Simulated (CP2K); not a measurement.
# wB97X/def2-SVPD run of CHCl2F (dichlorofluoromethane)

What is the energy change on altering one bond length of CHCl2F (dichlorofluoromethane) at wB97X/def2-SVPD? 

The calculation is run with CP2K 2026.2.

**Experimental background.**

NIST CCCBDB quotes, for the gas: dipole moment 1.29 D.

How close the calculation comes is told below.

**1. Starting point**

CHCl2F has 5 atoms, charge 0, and is taken as a singlet. SMILES: `FC(Cl)Cl`. Geometry: relaxed at PBE0-D4/def2-TZVP.

Bond lengths: F1–C2 1.340 Å, C2–Cl3 1.759 Å, C2–Cl4 1.759 Å, C2–H5 1.088 Å. Angles: F1–C2–Cl3 109.4°, F1–C2–Cl4 109.4°, Cl3–C2–Cl4 111.6°, F1–C2–H5 109.7°, Cl3–C2–H5 108.4°, Cl4–C2–H5 108.4°.

**2. The energy at wB97X/def2-SVPD**

molecule.inp

```
&GLOBAL
    PROJECT_NAME molecule
    RUN_TYPE ENERGY
    PRINT_LEVEL MEDIUM
&END

&FORCE_EVAL
    METHOD QUICKSTEP
    &DFT
        BASIS_SET_FILE_NAME ./def2_svpd.basis
        POTENTIAL_FILE_NAME POTENTIAL
        &QS
            METHOD GAPW
            EPS_DEFAULT 1.0E-10
        &END
        &MGRID
            CUTOFF 280
            REL_CUTOFF 50
            NGRIDS 4
        &END
        &POISSON
            PERIODIC NONE
            POISSON_SOLVER MULTIPOLE
        &END
        &SCF
            SCF_GUESS ATOMIC
            EPS_SCF 1.0E-07
            MAX_SCF 100
            ADDED_MOS 5
            &DIAGONALIZATION
                ALGORITHM STANDARD
            &END
            &MIXING
                METHOD DIRECT_P_MIXING
                ALPHA 0.4
            &END
        &END
        &XC
            &XC_FUNCTIONAL
                &HYB_GGA_XC_WB97X
                &END
            &END
            &HF
                FRACTION 1.0
                &SCREENING
                    EPS_SCHWARZ 1.0E-10
                &END
                &INTERACTION_POTENTIAL
                    POTENTIAL_TYPE MIX_CL
                    SCALE_COULOMB 0.157706
                    SCALE_LONGRANGE 0.842294
                    OMEGA 0.3
                &END
                &MEMORY
                    MAX_MEMORY 1050
                &END
            &END
        &END
        &PRINT
            &MOMENTS
                PERIODIC F
                REFERENCE COM
                MAX_MOMENT 1
            &END
            &MO ON
                ENERGIES T
                OCCUPATION_NUMBERS T
                NDIGITS 6
                &EACH
                    QS_SCF 0
                &END
                ADD_LAST NUMERIC
            &END
            &LOWDIN ON
            &END
            &HIRSHFELD OFF
            &END
            &MO_MOLDEN ON
                NDIGITS 8
            &END
        &END
    &END
    &SUBSYS
        &CELL
            ABC 11.2 10.6 11
            PERIODIC NONE
        &END
        &COORD
            SCALED T
            F    0.43211161   0.50214151   0.60897727
            C    0.48541518   0.49901887   0.49991364
            Cl   0.61519196   0.40598113   0.50865909
            Cl   0.38480804   0.44009434   0.39102273
            H    0.51114732   0.59401887   0.47325909
        &END
        &KIND F
            BASIS_SET def2-SVPD
            POTENTIAL ALL
            LEBEDEV_GRID 194
            RADIAL_GRID 100
        &END
        &KIND C
            BASIS_SET def2-SVPD
            POTENTIAL ALL
            LEBEDEV_GRID 194
            RADIAL_GRID 100
        &END
        &KIND Cl
            BASIS_SET def2-SVPD
            POTENTIAL ALL
            LEBEDEV_GRID 194
            RADIAL_GRID 100
        &END
        &KIND H
            BASIS_SET def2-SVPD
            POTENTIAL ALL
            LEBEDEV_GRID 194
            RADIAL_GRID 100
        &END
    &END
&END
```

Command:

```console
OMP_NUM_THREADS=1 cp2k.psmp -i molecule.inp > molecule.out 2>&1
```

What it wrote:

```text
CP2K| version string:                                       CP2K version 2026.2
[...]
 GLOBAL| Method name                                                        CP2K
[...]
 GLOBAL| Run type                                                         ENERGY
[...]
 DFT| Spin restricted Kohn-Sham (RKS) calculation                            RKS
 DFT| Multiplicity                                                             1
[...]
 DFT| Charge                                                                   0
[...]
 FUNCTIONAL| HYB_GGA_XC_WB97X:
[...]
 QS| Method:                                                                GAPW
[...]
 QS| Density cutoff [a.u.]:                                                140.0
[...]
 QS| Relative density cutoff [a.u.]:                                        25.0
[...]
                             - Atoms:                                          5
[...]
                             - Spherical basis functions:                    105
[...]
 Number of electrons:                                                         50
[...]
     1 P_Mix/Diag. 0.40E+00    7.0     0.59751629     -1059.2345760997 -1.06E+03
[...]
    17 DIIS/Diag.  0.73E-07    1.7     0.00000007     -1058.5325320782 -1.59E-12
  *** SCF run converged in    17 steps ***
[...]
  Overlap energy of the core charge distribution:               0.00000098817659
  Self energy of the core charge distribution:               -532.77146305613724
  Core Hamiltonian energy:                                   -542.44897979389521
  Hartree energy:                                             130.45189634598546
  Exchange-correlation energy:                                 -8.27199811348026
  Hartree-Fock Exchange energy:                               -17.88990645124927
[...]
                     Mulliken Population Analysis
 #  Atom  Element  Kind  Atomic population                           Net charge
       1     F        1          9.342980                             -0.342980
       2     C        2          5.206354                              0.793646
       3     Cl       3         17.271813                             -0.271813
       4     Cl       3         17.271602                             -0.271602
       5     H        4          0.907251                              0.092749
 # Total charge                             50.000000                 -0.000000
[...]
  Dipole moment [Debye]
    X=  0.4175679E+00 Y=  0.1153805E+01 Z= -0.5069304E+00  Total=      1.3276320
 ENERGY| Total FORCE_EVAL ( QS ) energy [hartree]          -1058.532532078238091
[...]
```

Run time: 35 s. Hardware: 1 thread of Arm Neoverse V1, shared host; peak memory 0.8 GiB.

**3. The distorted shape at the same level**

run.inp

```
&GLOBAL
   PROJECT_NAME run
   RUN_TYPE ENERGY
   PRINT_LEVEL MEDIUM
&END GLOBAL
&FORCE_EVAL
   METHOD QS
   &DFT
      BASIS_SET_FILE_NAME ./def2_svpd.basis
      POTENTIAL_FILE_NAME POTENTIAL
      ! Quickstep
      &QS
         METHOD GAPW
         EPS_DEFAULT 1.0E-10
      &END QS
      ! plane-wave cutoff in Ry
      &MGRID
         CUTOFF 280
         REL_CUTOFF 50
         NGRIDS 4
      &END MGRID
      &POISSON
         PERIODIC NONE
         POISSON_SOLVER MULTIPOLE
      &END POISSON
      ! SCF settings
      &SCF
         SCF_GUESS ATOMIC
         EPS_SCF 1.0E-07
         MAX_SCF 150
         ADDED_MOS 10
         &DIAGONALIZATION
            ALGORITHM STANDARD
         &END DIAGONALIZATION
         &MIXING
            METHOD DIRECT_P_MIXING
            ALPHA 0.4
         &END MIXING
      &END SCF
      &XC
         &XC_FUNCTIONAL
            &HYB_GGA_XC_WB97X
            &END HYB_GGA_XC_WB97X
         &END XC_FUNCTIONAL
         ! exact exchange
         &HF
            FRACTION 1.0
            &SCREENING
               EPS_SCHWARZ 1.0E-10
            &END SCREENING
            &INTERACTION_POTENTIAL
               POTENTIAL_TYPE MIX_CL
               SCALE_COULOMB 0.157706
               SCALE_LONGRANGE 0.842294
               OMEGA 0.3
            &END INTERACTION_POTENTIAL
            &MEMORY
               MAX_MEMORY 1050
            &END MEMORY
         &END HF
      &END XC
      &PRINT
         &MOMENTS
            PERIODIC F
            REFERENCE COM
            MAX_MOMENT 1
         &END MOMENTS
         &MO ON
            ENERGIES T
            OCCUPATION_NUMBERS T
            NDIGITS 6
            &EACH
               QS_SCF 0
            &END EACH
            ADD_LAST NUMERIC
         &END MO
         &LOWDIN ON
         &END LOWDIN
         &HIRSHFELD OFF
         &END HIRSHFELD
      &END PRINT
   &END DFT
   &SUBSYS
      ! box in angstrom
      &CELL
         ABC 11.2 10.6 11.6
         PERIODIC NONE
      &END CELL
      &COORD
         F     -0.889116     0.149051     1.830283
         C      0.006400     0.099400     0.030700
         Cl     1.459900    -0.886800     0.126900
         Cl    -1.120400    -0.525200    -1.167100
         H      0.294600     1.106400    -0.262500
      &END COORD
      &TOPOLOGY
         &CENTER_COORDINATES
         &END CENTER_COORDINATES
      &END TOPOLOGY
      &KIND F
         BASIS_SET def2-SVPD
         POTENTIAL ALL
         LEBEDEV_GRID 194
         RADIAL_GRID 100
      &END KIND
      &KIND C
         BASIS_SET def2-SVPD
         POTENTIAL ALL
         LEBEDEV_GRID 194
         RADIAL_GRID 100
      &END KIND
      &KIND Cl
         BASIS_SET def2-SVPD
         POTENTIAL ALL
         LEBEDEV_GRID 194
         RADIAL_GRID 100
      &END KIND
      &KIND H
         BASIS_SET def2-SVPD
         POTENTIAL ALL
         LEBEDEV_GRID 194
         RADIAL_GRID 100
      &END KIND
   &END SUBSYS
&END FORCE_EVAL
```

Command:

```console
OMP_NUM_THREADS=1 cp2k.psmp -i run.inp -o run.out
```

What it wrote:

```text
CP2K| version string:                                       CP2K version 2026.2
[...]
 GLOBAL| Method name                                                        CP2K
[...]
 GLOBAL| Run type                                                         ENERGY
[...]
 DFT| Spin restricted Kohn-Sham (RKS) calculation                            RKS
 DFT| Multiplicity                                                             1
[...]
 DFT| Charge                                                                   0
[...]
 FUNCTIONAL| HYB_GGA_XC_WB97X:
[...]
 QS| Method:                                                                GAPW
[...]
 QS| Density cutoff [a.u.]:                                                140.0
[...]
 QS| Relative density cutoff [a.u.]:                                        25.0
[...]
                             - Atoms:                                          5
[...]
                             - Spherical basis functions:                    105
[...]
 Number of electrons:                                                         50
[...]
     1 P_Mix/Diag. 0.40E+00    6.9     0.54499682     -1058.6497727023 -1.06E+03
[...]
    19 DIIS/Diag.  0.24E-06    1.6     0.00000008     -1058.4295521770  0.00E+00
  *** SCF run converged in    19 steps ***
[...]
  Overlap energy of the core charge distribution:               0.00000097205149
  Self energy of the core charge distribution:               -532.77146305613724
  Core Hamiltonian energy:                                   -543.04833310975914
  Hartree energy:                                             131.11960208618510
  Exchange-correlation energy:                                 -8.14681137450669
  Hartree-Fock Exchange energy:                               -17.83111326963085
[...]
                     Mulliken Population Analysis
 #  Atom  Element  Kind  Atomic population                           Net charge
       1     F        1          9.430143                             -0.430143
       2     C        2          5.385217                              0.614783
       3     Cl       3         17.174212                             -0.174212
       4     Cl       3         17.173706                             -0.173706
       5     H        4          0.836722                              0.163278
 # Total charge                             50.000000                 -0.000000
[...]
  Dipole moment [Debye]
    X=  0.1800855E+01 Y=  0.3941406E+00 Z= -0.3472109E+01  Total=      3.9311534
 ENERGY| Total FORCE_EVAL ( QS ) energy [hartree]          -1058.429552176951347
[...]
```

Wall time 38 s (1 thread of Arm Neoverse V1, shared host); peak memory 0.8 GiB.

**4. Results**

At wB97X/def2-SVPD:

```
                                                         quantity           value
                                        first shape: total energy  -1058.53253 Eh
                                       first shape: dipole moment          1.33 D
                                         first shape: HOMO energy       -11.71 eV
                                         first shape: LUMO energy         1.71 eV
                                       first shape: HOMO–LUMO gap        13.43 eV
                                    distorted shape: total energy  -1058.42955 Eh
                                   distorted shape: dipole moment          3.93 D
                                     distorted shape: HOMO energy       -12.33 eV
                                     distorted shape: LUMO energy        -1.77 eV
                                   distorted shape: HOMO–LUMO gap        10.56 eV
energy change with the F1–C2 bond stretched from 1.340 to 2.011 Å        2.802 eV
```

With the F1–C2 bond stretched from 1.340 to 2.011 Å the energy rises by 2.80 eV (270 kJ/mol). The first shape isn't relaxed at this level, so the change isn't measured from a minimum. Experiment gives 1.29 D for the dipole moment (NIST CCCBDB), so the computed value is 0.04 D (2.9 %) too high.
